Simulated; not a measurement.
Results of B3LYP (VWN-RPA form) (PAW) for zinc-blende AlSb.

Numerical settings: plane-wave cutoff 520 eV, 8×8×8 k mesh, scalar-relativistic PAW data made under PBE.

Computed at the level's own relaxed cell.

Elastic tensor (GPa, Voigt notation, ions relaxed):

```
   82.2    34.2    34.2     0.0     0.0     0.0
   34.2    82.2    34.2     0.0     0.0     0.0
   34.2    34.2    82.2     0.0     0.0     0.0
    0.0     0.0     0.0    41.7     0.0     0.0
    0.0     0.0     0.0     0.0    41.7     0.0
    0.0     0.0     0.0     0.0     0.0    41.7
```

Q: Work out the Voigt, Reuss and Hill averages of the bulk and shear moduli, Young's modulus and Poisson's ratio from the printed constants.

A: K_V = [C11 + C22 + C33 + 2(C12 + C13 + C23)]/9 = [246.6 + 2 × 102.6]/9 = 50.2 GPa. G_V = [246.6 − 102.6 + 3 × 125.1]/15 = 34.6 GPa. From the compliances S = C⁻¹, K_R = 50.2 and G_R = 32.2 GPa. Hill means: K = 50.2, G = 33.4 GPa. E = 9KG/(3K + G) = 82 GPa, ν = (3K − 2G)/(6K + 2G) = 0.23, K/G = 1.50.

Measured, for comparison: elastic constant C11 87.7 GPa, elastic constant C12 43.4 GPa, elastic constant C44 40.8 GPa (temperature not stated, not corrected to a static lattice; as tabulated in Oses et al. (2018), arXiv:1811.08464). Computed less measured: elastic constant C11 -6 %, elastic constant C12 -21 %, elastic constant C44 +2.2 %. A static lattice is as a rule a little smaller and stiffer than an uncorrected measurement, which can account for part of this in the elastic constant C44.
